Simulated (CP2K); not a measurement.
# HF/3-21G run of C2H3N (acetonitrile), part 2 of 2

CP2K 2026.2. The steps go on from the part before.

**3. The distorted shape, same level**

The input, molecule.inp:

```
&GLOBAL
 PROJECT molecule
 RUN_TYPE ENERGY
 PRINT_LEVEL MEDIUM
&END

&FORCE_EVAL
 METHOD Quickstep
 &DFT
  BASIS_SET_FILE_NAME ./3_21g.basis
  POTENTIAL_FILE_NAME POTENTIAL
  &QS
   METHOD GAPW
   EPS_DEFAULT 1.0E-10
  &END
  &MGRID
   CUTOFF 280
   REL_CUTOFF 50
   NGRIDS 4
  &END
  &POISSON
   PERIODIC NONE
   POISSON_SOLVER MULTIPOLE
  &END
  &SCF
   SCF_GUESS ATOMIC
   EPS_SCF 1.0E-07
   MAX_SCF 100
   ADDED_MOS 5
   &DIAGONALIZATION
    ALGORITHM STANDARD
   &END
   &MIXING
    METHOD DIRECT_P_MIXING
    ALPHA 0.4
   &END
  &END
  &XC
   &XC_FUNCTIONAL NONE
   &END
   &HF
    FRACTION 1
    &SCREENING
     EPS_SCHWARZ 1.0E-10
    &END
    &MEMORY
     MAX_MEMORY 1050
    &END
   &END
  &END
  &PRINT
   &MOMENTS
    PERIODIC F
    REFERENCE COM
    MAX_MOMENT 1
   &END
   &MO ON
    ENERGIES T
    OCCUPATION_NUMBERS T
    NDIGITS 6
    &EACH
     QS_SCF 0
    &END
    ADD_LAST NUMERIC
   &END
   &LOWDIN ON
   &END
   &HIRSHFELD OFF
   &END
  &END
 &END
 &SUBSYS
  &CELL
   ABC 9.9 10.2 9.4
   PERIODIC NONE
  &END
  &COORD
   C     -0.698877     0.834063    -0.533050
   C      0.554920    -0.662210     0.423280
   N      1.217610    -1.453160     0.928690
   H     -0.301817     1.081523    -1.518610
   H     -1.714957     0.453813    -0.648000
   H     -0.728627     1.741013     0.072570
  &END
  &TOPOLOGY
   &CENTER_COORDINATES
   &END
  &END
  &KIND C
   BASIS_SET 3-21G
   POTENTIAL ALL
   LEBEDEV_GRID 194
   RADIAL_GRID 100
  &END
  &KIND N
   BASIS_SET 3-21G
   POTENTIAL ALL
   LEBEDEV_GRID 194
   RADIAL_GRID 100
  &END
  &KIND H
   BASIS_SET 3-21G
   POTENTIAL ALL
   LEBEDEV_GRID 194
   RADIAL_GRID 100
  &END
 &END
&END
```

Launch:

```console
OMP_NUM_THREADS=1 cp2k.psmp -i molecule.inp -o molecule.out
```

The log of the run:

```text
CP2K| version string:                                       CP2K version 2026.2
 CP2K| Input file name                                              molecule.inp

 GLOBAL| Basis set file name                                       ./3_21g.basis
 GLOBAL| Potential file name                                           POTENTIAL
 GLOBAL| Coordinate file name                                      __STD_INPUT__
 GLOBAL| Method name                                                        CP2K
 GLOBAL| Project name                                                   molecule
 GLOBAL| Run type                                                         ENERGY
 GLOBAL| FFT library                                                       FFTW3
 GLOBAL| Diagonalization library                                       ScaLAPACK
 GLOBAL| Global print level                                               MEDIUM
 GLOBAL| Total number of message passing processes                             1
 GLOBAL| Number of threads for this process                                    1
 GLOBAL| CPU model name                                                  UNKNOWN

 CELL| Volume [angstrom^3]:                                           949.212000
 CELL| Vector a [angstrom]:       9.900     0.000     0.000   |a| =     9.900000
 CELL| Vector b [angstrom]:       0.000    10.200     0.000   |b| =    10.200000
 CELL| Vector c [angstrom]:       0.000     0.000     9.400   |c| =     9.400000
 CELL| Angle (b,c), alpha [degree]:                                    90.000000
 CELL| Angle (a,c), beta  [degree]:                                    90.000000
 CELL| Angle (a,b), gamma [degree]:                                    90.000000
 CELL| Numerically orthorhombic:                                             YES
 CELL| Periodicity                                                          NONE

 GENERATE|  Preliminary Number of Bonds generated:                             0
 GENERATE|  Achieved consistency in connectivity generation.

 PW_GRID| Information for grid number                                          1
 PW_GRID| Cutoff [a.u.]                                                     30.6
 PW_GRID| spherical cutoff:                                                   NO
 PW_GRID|   Bounds   1              0      49                Points:          50
 PW_GRID|   Bounds   2              0      49                Points:          50
 PW_GRID|   Bounds   3              0      49                Points:          50
 PW_GRID| Volume element (a.u.^3)  0.5124E-01     Volume (a.u.^3)      6405.6002
 PW_GRID| Grid span                                                    HALFSPACE

 DFT| Spin restricted Kohn-Sham (RKS) calculation                            RKS
 DFT| Multiplicity                                                             1
 DFT| Number of spin states                                                    1
 DFT| Charge                                                                   0
 DFT| Self-interaction correction (SIC)                                       NO
 DFT| Cutoffs: density                                              1.000000E-10
 DFT|          gradient                                             1.000000E-10
 DFT|          tau                                                  1.000000E-10
 DFT|          cutoff_smoothing_range                               0.000000E+00
 DFT| XC density smoothing                                                  NONE
 DFT| XC derivatives                                                          PW

 FUNCTIONAL| NO EXCHANGE-CORRELATION FUNCTIONAL USED.

[... 204 lines left out ...]
  Step     Update method      Time    Convergence         Total energy    Change
[... 1 line left out ...]
  Decoupling Energy:                                               0.0000058067
[... 2 lines left out ...]
  Decoupling Energy:                                               0.0004246958
[... 1 line left out ...]
  Decoupling Energy:                                               0.0008054648
[... 1 line left out ...]
  Decoupling Energy:                                               0.0010598269
[... 1 line left out ...]
  Decoupling Energy:                                               0.0012171166
[... 1 line left out ...]
  Decoupling Energy:                                               0.0013092511
[... 1 line left out ...]
  Decoupling Energy:                                               0.0013613346
[... 1 line left out ...]
  Decoupling Energy:                                               0.0014262184
[... 1 line left out ...]
  Decoupling Energy:                                               0.0014244965
[... 1 line left out ...]
  Decoupling Energy:                                               0.0014202310
[... 1 line left out ...]
  Decoupling Energy:                                               0.0014326245
[... 1 line left out ...]
  Decoupling Energy:                                               0.0014317757
[... 1 line left out ...]
  Decoupling Energy:                                               0.0014325101
[... 1 line left out ...]
  Decoupling Energy:                                               0.0014326386
[... 1 line left out ...]
  Decoupling Energy:                                               0.0014326820
[... 1 line left out ...]
  Decoupling Energy:                                               0.0014326942
[... 1 line left out ...]
  Decoupling Energy:                                               0.0014327003
[... 1 line left out ...]
  Decoupling Energy:                                               0.0014327030
[... 2 lines left out ...]
  *** SCF run converged in    18 steps ***

  Electronic density on regular grids:        -16.0339151365        5.9660848635
  Core density on regular grids:                2.9999999995      -19.0000000005
  Hard and soft densities (Lebedev):          -25.3490216433      -19.3829243031
  Total Rho_soft + Rho1_hard - Rho1_soft      -22.0000124766
  Total charge density (r-space):             -19.0000124771
  Total Rho_soft + Rho0_soft (g-space):        -0.0000125213

  Overlap energy of the core charge distribution:               0.00003450923819
  Self energy of the core charge distribution:               -110.25649185789518
  Core Hamiltonian energy:                                    -20.73109421164075
  Hartree energy:                                              42.41653310780668
  Exchange-correlation energy:                                  0.00000000000000
  Hartree-Fock Exchange energy:                               -17.70506399478668

  GAPW| Exc from hard and soft atomic rho1:                     0.00000000000000
  GAPW| local Eh = 1 center integrals:                        -24.79580298153039

  Total energy:                                              -131.07188542880812

 MO| EIGENVALUES AND OCCUPATION NUMBERS
 MO|
 MO|  Index      Eigenvalue [a.u.]        Eigenvalue [eV]             Occupation
 MO|      1             -15.477275            -421.158080               2.000000
 MO|      2             -11.306492            -307.665285               2.000000
 MO|      3             -11.216421            -305.214336               2.000000
[... 12 lines of this table left out ...]
 MO|     16               0.308631               8.398268               0.000000
 MO| Sum:                                                              22.000000
 MO| E(Fermi):           -0.451068 a.u.        -12.274180 eV
 MO| Band gap:            0.525145 a.u.         14.289922 eV

 !-----------------------------------------------------------------------------!
                     Mulliken Population Analysis

 #  Atom  Element  Kind  Atomic population                           Net charge
       1     C        1          6.470425                             -0.470425
       2     C        1          5.833177                              0.166823
       3     N        2          7.486108                             -0.486108
       4     H        3          0.736865                              0.263135
       5     H        3          0.736673                              0.263327
       6     H        3          0.736753                              0.263247
 # Total charge                             22.000000                  0.000000

 !-----------------------------------------------------------------------------!

 LOWDIN POPULATION ANALYSIS

 #  Atom  Element  Kind  Atomic population                           Net charge
       1     C        1          6.099811                             -0.099811
       2     C        1          6.177942                             -0.177942
       3     N        2          7.115632                             -0.115632
       4     H        3          0.868903                              0.131097
       5     H        3          0.868838                              0.131162
       6     H        3          0.868874                              0.131126
 # Total charge                             22.000000                 -0.000000

 ELECTRIC/MAGNETIC MOMENTS
  Reference Point [Bohr]             10.40216824      8.67570644      9.88004345
  Charges
    Electronic=    -22.00000000    Core=    22.00000000    Total=     0.00000000
  Dipoles are based on the traditional operator.
  Dipole moment [Debye]
    X= -0.3540405E+01 Y=  0.4224255E+01 Z= -0.2702995E+01  Total=      6.1388100

 ENERGY| Total FORCE_EVAL ( QS ) energy [hartree]           -131.071885428808116

 MEMORY| Estimated peak process memory [MiB]                                 500

 -------------------------------------------------------------------------------
 ----                             MULTIGRID INFO                            ----
 -------------------------------------------------------------------------------
 count for grid        1:           1552          cutoff [a.u.]          140.00
 count for grid        2:            313          cutoff [a.u.]           46.67
 count for grid        3:            129          cutoff [a.u.]           15.56
 count for grid        4:             12          cutoff [a.u.]            5.19
 total gridlevel count  :           2006

 -------------------------------------------------------------------------------
 -                                                                             -
 -                                T I M I N G                                  -
 -                                                                             -
 -------------------------------------------------------------------------------
 SUBROUTINE                       CALLS  ASD         SELF TIME        TOTAL TIME
                                MAXIMUM       AVERAGE  MAXIMUM  AVERAGE  MAXIMUM
 CP2K                                 1  1.0    0.012    0.012    3.581    3.581
 qs_energies                          1  2.0    0.000    0.000    3.346    3.346
 scf_env_do_scf                       1  3.0    0.000    0.000    3.215    3.215
 scf_env_do_scf_inner_loop           18  4.0    0.001    0.001    3.215    3.215
 fft_wrap_pw1pw2                    204  9.3    0.002    0.002    2.236    2.236
 qs_ks_update_qs_env                 18  5.0    0.000    0.000    2.209    2.209
 rebuild_ks_matrix                   18  6.0    0.000    0.000    2.208    2.208
 qs_ks_build_kohn_sham_matrix        18  7.0    0.002    0.002    2.208    2.208
 fft_wrap_pw1pw2_140                 93 10.1    0.029    0.029    2.082    2.082
 fft3d_s                            205 11.3    1.276    1.276    1.282    1.282
 qs_rho_update_rho_low               19  5.0    0.000    0.000    1.061    1.061
 calculate_rho_elec                  19  6.0    0.057    0.057    1.059    1.059
 density_rs2pw                       19  7.0    0.001    0.001    0.957    0.957
 pw_gather_s                        113 10.8    0.707    0.707    0.707    0.707
 sum_up_and_integrate                18  8.0    0.000    0.000    0.610    0.610
 -------------------------------------------------------------------------------

 -------------------------------------------------------------------------------
```

Wall time 3.9 s (1 thread of Arm Neoverse V2, shared host); peak memory 0.49 GiB.

**4. Summary of results**

This closing draws on all 2 parts.

At HF/3-21G:

```
                                                         quantity          value
                                        first shape: total energy  -131.19174 Eh
                                       first shape: dipole moment         3.89 D
                                         first shape: HOMO energy      -12.53 eV
                                         first shape: LUMO energy        5.84 eV
                                       first shape: HOMO–LUMO gap       18.37 eV
                                    distorted shape: total energy  -131.07189 Eh
                                   distorted shape: dipole moment         6.14 D
                                     distorted shape: HOMO energy      -12.27 eV
                                     distorted shape: LUMO energy        2.02 eV
                                   distorted shape: HOMO–LUMO gap       14.29 eV
energy change with the C1–C2 bond stretched from 1.449 to 2.174 Å       3.261 eV
```

In words: With the C1–C2 bond stretched from 1.449 to 2.174 Å the energy rises by 3.26 eV (75 kcal/mol). The first shape isn't relaxed at this level, so the change isn't measured from a minimum. The measured dipole moment is 3.92 D (NIST CCCBDB); the computed value is 0.03 D (0.6 %) too low.
